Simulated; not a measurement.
System: cubic perovskite BaSnO3. Method: PBEsol (plane waves, PAW).

Numerical settings: plane-wave cutoff 520 eV, 8×8×8 k mesh, Fermi–Dirac smearing 0.01 eV, scalar-relativistic PAW data made under PBE.

The cell is scaled about its equilibrium volume:

```json
[
 {"V (Å³/atom)": "13.167", "P (GPa)": "10.87", "direct gap at Γ (eV)": "2.113", "smallest gap on the k mesh (eV)": "1.656"},
 {"V (Å³/atom)": "13.447", "P (GPa)": "6.81", "direct gap at Γ (eV)": "1.845", "smallest gap on the k mesh (eV)": "1.376"},
 {"V (Å³/atom)": "13.727", "P (GPa)": "3.21", "direct gap at Γ (eV)": "1.589", "smallest gap on the k mesh (eV)": "1.110"},
 {"V (Å³/atom)": "14.007", "P (GPa)": "0.00", "direct gap at Γ (eV)": "1.343", "smallest gap on the k mesh (eV)": "0.856"},
 {"V (Å³/atom)": "14.287", "P (GPa)": "-2.85", "direct gap at Γ (eV)": "1.109", "smallest gap on the k mesh (eV)": "0.615"},
 {"V (Å³/atom)": "14.568", "P (GPa)": "-5.38", "direct gap at Γ (eV)": "0.885", "smallest gap on the k mesh (eV)": "0.385"},
 {"V (Å³/atom)": "14.848", "P (GPa)": "-7.62", "direct gap at Γ (eV)": "0.670", "smallest gap on the k mesh (eV)": "0.166"}
]
```

The fundamental gap (0.86 eV at the equilibrium volume, with added k points) lies elsewhere than Γ–Γ.

Measured, for comparison: band gap 2.95 eV (temperature not stated, no zero-point or thermal correction, indirect, from the absorption edge of a single crystal; as tabulated in Kim et al. (2012), arXiv:1207.0764).

Note: the relaxation could not lower the start's symmetry, so the cell can be a saddle point above a distorted one.

Spin–orbit coupling is not included.

The program is a quantum-chemistry and plane-wave code.
